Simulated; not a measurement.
# C₂H₄FNO: one molecule under many settings

How do the results and run time of C₂H₄FNO respond when the settings are drawn wide?

Program: an electronic-structure code, Gaussian basis. Level of theory: the settings change from run to run. These are calculated values, not measurements.

### Step 1. The molecule

The geometry comes from an earlier relaxation with PBE0-D4 in a triple-zeta def2 set; it is a stationary point, not always the lowest conformer.

9 atoms, charge 0, spin multiplicity 1.

Atoms are counted from 1 here; the program's logs count them from 0.

Bond lengths: N1–C2 1.243 Å, N1–H6 1.018 Å, C2–F3 1.337 Å, C2–C4 1.503 Å, C4–O5 1.400 Å, C4–H7 1.097 Å, C4–H8 1.094 Å, O5–H9 0.961 Å. Angles: C2–N1–H6 109.0°, N1–C2–F3 119.4°, N1–C2–C4 130.3°, F3–C2–C4 110.3°, C2–C4–O5 112.6°, C2–C4–H7 108.5°, C2–C4–H8 108.2°, O5–C4–H7 113.0°, O5–C4–H8 107.6°, H7–C4–H8 106.7°, C4–O5–H9 108.9°.

### Step 2. PBEsol/def2-TZVPP

This run has atoms shaken by 0.15 Å, a grid of angular degree 23, D3(BJ) dispersion, high accuracy.

File in.yaml:

```yaml
crystal:
  periodic: [false, false, false]
  atoms:
    - {symbol: N, position_ang: [-0.591982, 1.107274, 1.263374]}
    - {symbol: C, position_ang: [0.136146, 0.199632, 0.785830]}
    - {symbol: F, position_ang: [1.845418, 0.515411, 0.608558]}
    - {symbol: C, position_ang: [0.138596, -0.476585, -0.661079]}
    - {symbol: O, position_ang: [-1.042950, -0.639160, -0.981060]}
    - {symbol: H, position_ang: [-1.388196, 0.872951, 1.106326]}
    - {symbol: H, position_ang: [1.115123, -0.352685, -1.082685]}
    - {symbol: H, position_ang: [0.750402, -1.117565, 0.001657]}
    - {symbol: H, position_ang: [-1.191837, 0.327525, -1.463712]}
basis:
  gaussian: {orbitals: def2-TZVPP, final_grid: {core_spheres: 8, valence_spheres: 7, degree: 23}}
hamiltonian: {xc: {name: PBEsol}, dispersion: d3bj}
accuracy: high
output: {forces: true}
```

Run with:

```bash
$ dft run in.yaml --threads 2 --pin off --events-out ev --progress --plain --max-ram 4352MiB
```

Log (excerpt; [...] marks lines left out):

```text
Functional definition: PBEsol
  name "PBEsol"
  cite "Perdew et al., Phys. Rev. Lett. 100, 136406 (2008) doi:10.1103/PhysRevLett.100.136406"
  cite "Perdew, Burke & Ernzerhof, Phys. Rev. Lett. 77, 3865 (1996) doi:10.1103/PhysRevLett.77.3865"
  parent pbesol
[...]
3774 factors; integrals over basis functions are off by at most 9.3e-9 eV
[...]
mean field -8351.64579065 eV, -306.9173218576 hartree, gradient 4.2e-8 eV, S^2 0.000000; 0 other end points of the search recorded, 0 dependent functions left out
[...]
reference -8351.64579406 eV, -306.9173219829 hartree; 20, 20 occupied and 191, 191 virtual orbitals, 3774 factors
Total energy: -8351.69649970 eV, -306.9191853809 hartree
Atom 0 at    -0.591982     1.107274     1.263374 Å, force    14.135961     1.106302     3.077837 eV/Å
Atom 1 at     0.136146     0.199632     0.785830 Å, force     3.072780     5.632471    -3.689428 eV/Å
Atom 2 at     1.845418     0.515411     0.608558 Å, force    -2.367536    -0.389979     1.591801 eV/Å
Atom 3 at     0.138596    -0.476585    -0.661079 Å, force     6.681531     0.125307     7.753174 eV/Å
Atom 4 at    -1.042950    -0.639160    -0.981060 Å, force    -6.878675     2.051391    -5.577647 eV/Å
Atom 5 at    -1.388196     0.872951     1.106326 Å, force   -13.701500    -3.160642    -2.239469 eV/Å
Atom 6 at     1.115123    -0.352685    -1.082685 Å, force     0.343033     1.696401    -1.857669 eV/Å
Atom 7 at     0.750402    -1.117565     0.001657 Å, force    -0.521148    -3.839455    -0.343754 eV/Å
Atom 8 at    -1.191837     0.327525    -1.463712 Å, force    -0.764446    -3.221796     1.285155 eV/Å
Dipole moment:    -0.615681    -0.143687    -0.490595 e Å
```

Wall time 16 s (2 threads of Arm Neoverse V1, shared host); peak memory 1.1 GiB.

Largest force 14.509 eV/Å, dipole 3.84 D.

### Step 3. r2SCANh/STO-3G

This run has density fitting with def2-universal-jkfit, D4 dispersion.

File in.yaml:

```yaml
crystal:
  periodic: [false, false, false]
  atoms:
    - {symbol: N, position_ang: [-0.441887, 0.929173, 1.423476]}
    - {symbol: C, position_ang: [0.428381, 0.339418, 0.760266]}
    - {symbol: F, position_ang: [1.708350, 0.415814, 1.140337]}
    - {symbol: C, position_ang: [0.301638, -0.508777, -0.473869]}
    - {symbol: O, position_ang: [-1.004977, -0.536270, -0.975054]}
    - {symbol: H, position_ang: [-1.354930, 0.744062, 1.012118]}
    - {symbol: H, position_ang: [1.035654, -0.160995, -1.211057]}
    - {symbol: H, position_ang: [0.578289, -1.534469, -0.213342]}
    - {symbol: H, position_ang: [-1.162017, 0.265643, -1.480075]}
basis:
  gaussian: {orbitals: STO-3G, fitting: {mean_field: def2-universal-jkfit}}
hamiltonian: {xc: {name: r2SCANh}, dispersion: d4}
output: {forces: true}
```

Launched as before.

Log (excerpt; [...] marks lines left out):

```text
Functional definition: r2SCANh
  name "r2SCANh"
  cite "Bursch, Neugebauer, Ehlert & Grimme, J. Chem. Phys. 156, 134105 (2022) doi:10.1063/5.0086040"
  cite "Furness, Kaplan, Ning, Perdew & Sun, J. Phys. Chem. Lett. 11, 8208 (2020) doi:10.1021/acs.jpclett.0c02405"
  cite "Furness, Kaplan, Ning, Perdew & Sun, J. Phys. Chem. Lett. 11, 9248 (2020) doi:10.1021/acs.jpclett.0c03077"
  parent r2scan
[...]
453 factors; integrals over basis functions are off by at most 5.8e-3 eV
[...]
mean field -8274.51132607 eV, -304.0826825680 hartree, gradient 3.1e-5 eV, S^2 0.000000; 0 other end points of the search recorded, 0 dependent functions left out
[...]
reference -8274.51133024 eV, -304.0826827211 hartree; 20, 20 occupied and 9, 9 virtual orbitals, 453 factors
Total energy: -8274.54683964 eV, -304.0839876674 hartree
Atom 0 at    -0.441887     0.929173     1.423476 Å, force    -1.773982     2.930633     3.790256 eV/Å
Atom 1 at     0.428381     0.339418     0.760266 Å, force     2.565559    -1.282689    -1.301266 eV/Å
Atom 2 at     1.708350     0.415814     1.140337 Å, force     1.816400     0.266394     0.691006 eV/Å
Atom 3 at     0.301638    -0.508777    -0.473869 Å, force     0.711533    -0.305652    -1.416261 eV/Å
Atom 4 at    -1.004977    -0.536270    -0.975054 Å, force    -2.238384    -3.575763     1.122180 eV/Å
Atom 5 at    -1.354930     0.744062     1.012118 Å, force    -1.958161    -0.525787    -1.115469 eV/Å
Atom 6 at     1.035654    -0.160995    -1.211057 Å, force     0.611432     0.159380    -0.369819 eV/Å
Atom 7 at     0.578289    -1.534469    -0.213342 Å, force     0.097190    -0.644487     0.115183 eV/Å
Atom 8 at    -1.162017     0.265643    -1.480075 Å, force     0.168412     2.977970    -1.515810 eV/Å
Dipole moment:     0.035223    -0.050946    -0.503691 e Å
```

Wall time 1.3 s (2 threads of Arm Neoverse V1, shared host).

Largest force 5.109 eV/Å, dipole 2.44 D.

### Step 4. CAM-B3LYP/def2-SVP

This run has multiplicity 3, a point charge of -1.00 e beside it, D4 dispersion.

in.yaml, as its differences from that of step 3:

```diff
@@ -13,4 +13,4 @@
 basis:
-  gaussian: {orbitals: STO-3G, fitting: {mean_field: def2-universal-jkfit}}
-hamiltonian: {xc: {name: r2SCANh}, dispersion: d4}
-output: {forces: true}
+  gaussian: {orbitals: def2-SVP, point_charges: [{charge: -1.00, position_ang: [4.377, 0.026, 0.898]}]}
+magnetization: {spin_polarized: true, initial_magnetization: 2}
+hamiltonian: {xc: {name: CAM-B3LYP}, dispersion: d4}
```

The command is unchanged.

Log (excerpt; [...] marks lines left out):

```text
Functional definition: CAM-B3LYP
  name "CAM-B3LYP"
  cite "Yanai, Tew & Handy, Chem. Phys. Lett. 393, 51 (2004) doi:10.1016/j.cplett.2004.06.011"
  cite "Iikura, Tsuneda, Yanai & Hirao, J. Chem. Phys. 115, 3540 (2001) doi:10.1063/1.1383587"
  cite "Becke, Phys. Rev. A 38, 3098 (1988) doi:10.1103/PhysRevA.38.3098"
  cite "Lee, Yang & Parr, Phys. Rev. B 37, 785 (1988) doi:10.1103/PhysRevB.37.785"
  cite "Vosko, Wilk & Nusair, Can. J. Phys. 58, 1200 (1980) doi:10.1139/p80-159"
[...]
  # Exact exchange under (alpha + beta erf(omega r))/r, Becke's under what is left of 1/r.
[...]
900 factors; integrals over basis functions are off by at most 1.2e-3 eV
227 factors; integrals over basis functions are off by at most 7.4e-6 eV
[...]
mean field -8377.18841812 eV, -307.8559961037 hartree, gradient 7.9e-6 eV, S^2 2.006368; 2 other end points of the search recorded, 0 dependent functions left out
reference -8377.18850831 eV, -307.8559994181 hartree; 21, 19 occupied and 69, 71 virtual orbitals, 900 factors
Total energy: -8377.30172409 eV, -307.8601600213 hartree
```

Run time: 6.5 s. Hardware: 2 threads of Arm Neoverse V1, shared host.

⟨S²⟩ 2.006.

### Step 5. BHLYP/def2-TZVPD

Set apart from the defaults: multiplicity 3, coordinates scaled by 1.12.

File in.yaml:

```yaml
crystal:
  periodic: [false, false, false]
  atoms:
    - {symbol: N, position_ang: [-0.494913, 1.040674, 1.594294]}
    - {symbol: C, position_ang: [0.479787, 0.380148, 0.851498]}
    - {symbol: F, position_ang: [1.913352, 0.465712, 1.277178]}
    - {symbol: C, position_ang: [0.337834, -0.569831, -0.530733]}
    - {symbol: O, position_ang: [-1.125575, -0.600622, -1.092060]}
    - {symbol: H, position_ang: [-1.517522, 0.833350, 1.133572]}
    - {symbol: H, position_ang: [1.159933, -0.180314, -1.356384]}
    - {symbol: H, position_ang: [0.647684, -1.718605, -0.238943]}
    - {symbol: H, position_ang: [-1.301459, 0.297520, -1.657684]}
basis:
  gaussian: {orbitals: def2-TZVPD}
magnetization: {spin_polarized: true, initial_magnetization: 2}
hamiltonian: {xc: {name: BHLYP}}
output: {forces: true}
```

The command is unchanged.

Log (excerpt; [...] marks lines left out):

```text
Functional definition: BHLYP
  name "BHLYP"
  cite "Becke, J. Chem. Phys. 98, 1372 (1993) doi:10.1063/1.464304"
  cite "Becke, Phys. Rev. A 38, 3098 (1988) doi:10.1103/PhysRevA.38.3098"
  cite "Lee, Yang & Parr, Phys. Rev. B 37, 785 (1988) doi:10.1103/PhysRevB.37.785"
[...]
1281 factors; their error is unknown
[...]
mean field -8385.01792471 eV, -308.1437251639 hartree, gradient 1.5e-5 eV, S^2 2.015362; 2 other end points of the search recorded, 0 dependent functions left out
[...]
reference -8385.01812344 eV, -308.1437324669 hartree; 21, 19 occupied and 206, 208 virtual orbitals, 1281 factors
Total energy: -8385.01812344 eV, -308.1437324669 hartree
Atom 0 at    -0.494913     1.040674     1.594294 Å, force    -4.416720     0.911213     0.440890 eV/Å
Atom 1 at     0.479787     0.380148     0.851498 Å, force     4.622893    -3.537521    -4.271493 eV/Å
Atom 2 at     1.913352     0.465712     1.277178 Å, force    -4.593598    -0.006828    -0.941059 eV/Å
Atom 3 at     0.337834    -0.569831    -0.530733 Å, force     0.503423     0.047373     0.270390 eV/Å
Atom 4 at    -1.125575    -0.600622    -1.092060 Å, force     2.989497     3.698174    -0.552298 eV/Å
Atom 5 at    -1.517522     0.833350     1.133572 Å, force     3.582496     0.391770     1.319933 eV/Å
Atom 6 at     1.159933    -0.180314    -1.356384 Å, force    -2.528958    -1.024259     2.240434 eV/Å
Atom 7 at     0.647684    -1.718605    -0.238943 Å, force    -1.212138     3.203017    -0.906001 eV/Å
Atom 8 at    -1.301459     0.297520    -1.657684 Å, force     1.053105    -3.682940     2.399204 eV/Å
Dipole moment:    -0.297149     0.028979    -0.489888 e Å
```

It took 24 s on 2 threads of Arm Neoverse V1, shared host; peak memory 0.92 GiB.

Largest force 7.220 eV/Å, dipole 2.76 D, ⟨S²⟩ 2.015.

### Step 6. r2SCAN/cc-pVDZ

File in.yaml:

```yaml
crystal:
  periodic: [false, false, false]
  atoms:
    - {symbol: N, position_ang: [-0.441887, 0.929173, 1.423476]}
    - {symbol: C, position_ang: [0.428381, 0.339418, 0.760266]}
    - {symbol: F, position_ang: [1.708350, 0.415814, 1.140337]}
    - {symbol: C, position_ang: [0.301638, -0.508777, -0.473869]}
    - {symbol: O, position_ang: [-1.004977, -0.536270, -0.975054]}
    - {symbol: H, position_ang: [-1.354930, 0.744062, 1.012118]}
    - {symbol: H, position_ang: [1.035654, -0.160995, -1.211057]}
    - {symbol: H, position_ang: [0.578289, -1.534469, -0.213342]}
    - {symbol: H, position_ang: [-1.162017, 0.265643, -1.480075]}
basis:
  gaussian: {orbitals: cc-pVDZ}
hamiltonian: {xc: {name: r2SCAN}}
```

Launched as before.

Log:

```text
Functional definition: r2SCAN
  name "r2SCAN"
  cite "Furness, Kaplan, Ning, Perdew & Sun, J. Phys. Chem. Lett. 11, 8208 (2020) doi:10.1021/acs.jpclett.0c02405"
  cite "Furness, Kaplan, Ning, Perdew & Sun, J. Phys. Chem. Lett. 11, 9248 (2020) doi:10.1021/acs.jpclett.0c03077"
  parent r2scan
  parameter k0 = 0.174
  parameter k1 = 0.065
  parameter a1 = 4.9479
  exchange = r2scan_x(k0 = k0, k1 = k1, a1 = a1)
  correlation = r2scan_c
1061 factors; their error is unknown
mean field evaluation 1: about -8381.5131 eV, gradient 6.1e1 eV
mean field evaluation 2: about -8367.6890 eV, gradient 9.8e1 eV
mean field evaluation 4: about -8388.7218 eV, gradient 4.5e0 eV
mean field evaluation 8: about -8388.7715 eV, gradient 1.3e-1 eV
mean field evaluation 16: about -8388.7196 eV, gradient 8.7e-5 eV
mean field -8388.71960456 eV, -308.2797593892 hartree, gradient 2.8e-5 eV, S^2 0.000000; 0 other end points of the search recorded, 0 dependent functions left out
reference -8388.71961152 eV, -308.2797596449 hartree; 20, 20 occupied and 70, 70 virtual orbitals, 1061 factors
Total energy: -8388.71961152 eV, -308.2797596449 hartree
```

It took 2.3 s on 2 threads of Arm Neoverse V1, shared host.

### Step 7. HF/x2c-TZVPPall

Set apart from the defaults: high accuracy.

in.yaml, as its differences from that of step 6:

```diff
@@ -13,3 +13,4 @@
 basis:
-  gaussian: {orbitals: cc-pVDZ}
-hamiltonian: {xc: {name: r2SCAN}}
+  gaussian: {orbitals: x2c-TZVPPall}
+hamiltonian: {xc: {name: HF}}
+accuracy: high
```

Launched as before.

Log:

```text
Functional definition: HF
  name "HF"
  cite "Fock, Z. Phys. 61, 126 (1930) doi:10.1007/BF01340294"
  parent pbe
  exchange = exact_x
  correlation = 0
3759 factors; integrals over basis functions are off by at most 5.0e-9 eV
mean field evaluation 1: about -8352.9353 eV, gradient 4.5e1 eV
mean field evaluation 2: about -8353.1299 eV, gradient 4.5e1 eV
mean field evaluation 4: about -8357.2227 eV, gradient 4.4e0 eV
mean field evaluation 8: about -8357.3028 eV, gradient 5.0e-1 eV
mean field evaluation 16: about -8357.3047 eV, gradient 8.0e-8 eV
mean field -8357.30471393 eV, -307.1252834524 hartree, gradient 8.0e-8 eV, S^2 0.000000; 0 other end points of the search recorded, 0 dependent functions left out
reference -8357.30471393 eV, -307.1252834524 hartree; 20, 20 occupied and 191, 191 virtual orbitals, 3759 factors
Total energy: -8357.30471393 eV, -307.1252834524 hartree
Relativity: scalar
```

Wall time 13 s (2 threads of Arm Neoverse V1, shared host); peak memory 1.1 GiB.

### Step 8. B97/cc-pVDZ

Options: atoms shaken by 0.15 Å, relativity set to none, high accuracy.

File in.yaml:

```yaml
crystal:
  periodic: [false, false, false]
  atoms:
    - {symbol: N, position_ang: [-0.445340, 0.970995, 1.468004]}
    - {symbol: C, position_ang: [0.582578, 0.223511, 0.778174]}
    - {symbol: F, position_ang: [1.596734, 0.381223, 1.276322]}
    - {symbol: C, position_ang: [0.273836, -0.641721, -0.552263]}
    - {symbol: O, position_ang: [-1.194710, -0.262133, -0.979261]}
    - {symbol: H, position_ang: [-1.465515, 0.778068, 1.214483]}
    - {symbol: H, position_ang: [1.060768, -0.438574, -1.168747]}
    - {symbol: H, position_ang: [0.678560, -1.537162, -0.132476]}
    - {symbol: H, position_ang: [-1.270137, 0.391521, -1.578681]}
basis:
  gaussian: {orbitals: cc-pVDZ}
hamiltonian: {xc: {name: B97}, pseudopotentials: {relativity: none}}
accuracy: high
output: {forces: true}
```

Launched as before.

Log (excerpt; [...] marks lines left out):

```text
Functional definition: B97
  name "B97"
  cite "Becke, J. Chem. Phys. 107, 8554 (1997) doi:10.1063/1.475007"
[...]
      + integral(e_c_pw_opposite_spin*poly(b97_u_opposite, cos0, cos1, cos2))
2104 factors; integrals over basis functions are off by at most 3.4e-9 eV
[...]
mean field -8385.88433181 eV, -308.1755650374 hartree, gradient 3.0e-8 eV, S^2 0.000000; 0 other end points of the search recorded, 0 dependent functions left out
[...]
reference -8385.88433348 eV, -308.1755650989 hartree; 20, 20 occupied and 70, 70 virtual orbitals, 2104 factors
Total energy: -8385.88433348 eV, -308.1755650989 hartree
Atom 0 at    -0.445340     0.970995     1.468004 Å, force     2.928532    -3.360103    -2.418270 eV/Å
Atom 1 at     0.582578     0.223511     0.778174 Å, force   -19.752406     2.765899    -3.097580 eV/Å
Atom 2 at     1.596734     0.381223     1.276322 Å, force    13.587422     0.793246     4.664755 eV/Å
Atom 3 at     0.273836    -0.641721    -0.552263 Å, force    -2.967363     3.923517     3.263910 eV/Å
Atom 4 at    -1.194710    -0.262133    -0.979261 Å, force     3.239974    -6.683607     5.062360 eV/Å
Atom 5 at    -1.465515     0.778068     1.214483 Å, force     1.878218    -0.105748    -0.627717 eV/Å
Atom 6 at     1.060768    -0.438574    -1.168747 Å, force     1.956251     1.358474    -3.121083 eV/Å
Atom 7 at     0.678560    -1.537162    -0.132476 Å, force    -1.720529    -2.629245    -0.149614 eV/Å
Atom 8 at    -1.270137     0.391521    -1.578681 Å, force     0.849901     3.937567    -3.576761 eV/Å
Dipole moment:     0.337332    -0.257855    -0.596400 e Å
```

Run time: 15 s. Hardware: 2 threads of Arm Neoverse V1, shared host; peak memory 0.47 GiB.

Largest force 20.184 eV/Å, dipole 3.52 D.

### Step 9. PBE/def2-mTZVP

This run has density fitting with cc-pVTZ-jkfit, D3(BJ) with three-body dispersion.

File in.yaml:

```yaml
crystal:
  periodic: [false, false, false]
  atoms:
    - {symbol: N, position_ang: [-0.441887, 0.929173, 1.423476]}
    - {symbol: C, position_ang: [0.428381, 0.339418, 0.760266]}
    - {symbol: F, position_ang: [1.708350, 0.415814, 1.140337]}
    - {symbol: C, position_ang: [0.301638, -0.508777, -0.473869]}
    - {symbol: O, position_ang: [-1.004977, -0.536270, -0.975054]}
    - {symbol: H, position_ang: [-1.354930, 0.744062, 1.012118]}
    - {symbol: H, position_ang: [1.035654, -0.160995, -1.211057]}
    - {symbol: H, position_ang: [0.578289, -1.534469, -0.213342]}
    - {symbol: H, position_ang: [-1.162017, 0.265643, -1.480075]}
basis:
  gaussian: {orbitals: def2-mTZVP, fitting: {mean_field: cc-pVTZ-jkfit}}
hamiltonian: {xc: {name: PBE}, dispersion: d3bjatm}
```

Same command.

Log:

```text
Functional definition: PBE
  name "PBE"
  cite "Perdew, Burke & Ernzerhof, Phys. Rev. Lett. 77, 3865 (1996) doi:10.1103/PhysRevLett.77.3865"
  parent pbe
  parameter kappa = 0.804
  parameter beta = 0.06672455060314922
  exchange = pbe_x(kappa = kappa, mu = beta*pi^2/3)
  correlation = pbe_c(beta = beta)
515 factors; integrals over basis functions are off by at most 1.3e-1 eV
mean field evaluation 1: about -8374.8997 eV, gradient 7.8e1 eV
mean field evaluation 2: about -8342.0619 eV, gradient 1.4e2 eV
mean field evaluation 4: about -8386.1179 eV, gradient 1.2e1 eV
mean field evaluation 8: about -8386.3842 eV, gradient 2.2e-1 eV
mean field evaluation 16: about -8386.3843 eV, gradient 6.3e-5 eV
mean field -8386.38428598 eV, -308.1939380143 hartree, gradient 6.3e-5 eV, S^2 0.000000; 0 other end points of the search recorded, 0 dependent functions left out
reference -8386.38431688 eV, -308.1939391497 hartree; 20, 20 occupied and 92, 92 virtual orbitals, 515 factors
Total energy: -8386.53379760 eV, -308.1994324650 hartree
```

Run time: 1.1 s. Hardware: 2 threads of Arm Neoverse V1, shared host.

### Step 10. rPW86-PBE/aug-pcseg-2

Options: D3(BJ) with three-body dispersion.

in.yaml, as its differences from that of step 9:

```diff
@@ -13,3 +13,4 @@
 basis:
-  gaussian: {orbitals: def2-mTZVP, fitting: {mean_field: cc-pVTZ-jkfit}}
-hamiltonian: {xc: {name: PBE}, dispersion: d3bjatm}
+  gaussian: {orbitals: aug-pcseg-2}
+hamiltonian: {xc: {name: rPW86-PBE}, dispersion: d3bjatm}
+output: {forces: true}
```

Launched as before.

Log (excerpt; [...] marks lines left out):

```text
Functional definition: rPW86-PBE
  name "rPW86-PBE"
  cite "Murray, Lee & Langreth, J. Chem. Theory Comput. 5, 2754 (2009) doi:10.1021/ct900365q"
  cite "Perdew, Burke & Ernzerhof, Phys. Rev. Lett. 77, 3865 (1996) doi:10.1103/PhysRevLett.77.3865"
  parent pbe
[...]
1226 factors; their error is unknown
[...]
mean field -8412.17337831 eV, -309.1416696768 hartree, gradient 7.0e-6 eV, S^2 0.000000; 0 other end points of the search recorded, 0 dependent functions left out
[...]
reference -8412.17351871 eV, -309.1416748365 hartree; 20, 20 occupied and 302, 302 virtual orbitals, 1226 factors
Total energy: -8412.32219268 eV, -309.1471385041 hartree
Atom 0 at    -0.441887     0.929173     1.423476 Å, force    -0.488489     0.463127     0.547471 eV/Å
Atom 1 at     0.428381     0.339418     0.760266 Å, force    -0.374283    -0.281121    -0.457981 eV/Å
Atom 2 at     1.708350     0.415814     1.140337 Å, force     1.213203     0.080106     0.377710 eV/Å
Atom 3 at     0.301638    -0.508777    -0.473869 Å, force     0.631846    -0.117162     0.061257 eV/Å
Atom 4 at    -1.004977    -0.536270    -0.975054 Å, force    -0.723838    -0.378903    -0.172444 eV/Å
Atom 5 at    -1.354930     0.744062     1.012118 Å, force    -0.256699     0.010173    -0.038099 eV/Å
Atom 6 at     1.035654    -0.160995    -1.211057 Å, force     0.078515     0.008979    -0.092299 eV/Å
Atom 7 at     0.578289    -1.534469    -0.213342 Å, force     0.033104    -0.113453    -0.000797 eV/Å
Atom 8 at    -1.162017     0.265643    -1.480075 Å, force    -0.113358     0.328253    -0.224818 eV/Å
Dipole moment:    -0.054031    -0.092123    -0.578492 e Å
```

It took 17 s on 2 threads of Arm Neoverse V1, shared host; peak memory 0.49 GiB.

Largest force 1.273 eV/Å, dipole 2.83 D.

### Step 11. All runs side by side

```csv
level,charge,multiplicity,geometry,functions,energy (eV),time
PBEsol/def2-TZVPP,0,1,shaken,211,-8351.696,16 s
r2SCANh/STO-3G,0,1,relaxed,29,-8274.547,1.3 s
CAM-B3LYP/def2-SVP,0,3,"relaxed, point charge",90,-8377.302,6.5 s
BHLYP/def2-TZVPD,0,3,scaled,227,-8385.018,24 s
r2SCAN/cc-pVDZ,0,1,relaxed,90,-8388.720,2.3 s
HF/x2c-TZVPPall,0,1,relaxed,211,-8357.305,13 s
B97/cc-pVDZ,0,1,shaken,90,-8385.884,15 s
PBE/def2-mTZVP,0,1,relaxed,112,-8386.534,1.1 s
rPW86-PBE/aug-pcseg-2,0,1,relaxed,322,-8412.322,17 s
```

### Step 12. Outcome

```
                                         quantity                   value
                                             runs                       9
                                         quickest   PBE/def2-mTZVP, 1.1 s
                                          slowest  BHLYP/def2-TZVPD, 24 s
spread of total energies, same state and geometry                137.8 eV
                  dipole, same state and geometry          2.44 to 2.83 D
```

What this shows: BHLYP/def2-TZVPD took 22 times as long as PBE/def2-mTZVP. The jobs differ in tasks and options as well as level. Total energies at one charge and spin differ by 138 eV between levels, so only differences within one level mean anything. At the PBE0-D4/def2-TZVP geometry and in the same state, runs without warnings or point charges leave forces up to 5.11 eV/Å (r2SCANh/STO-3G), against 20.2 eV/Å where the atoms were moved.
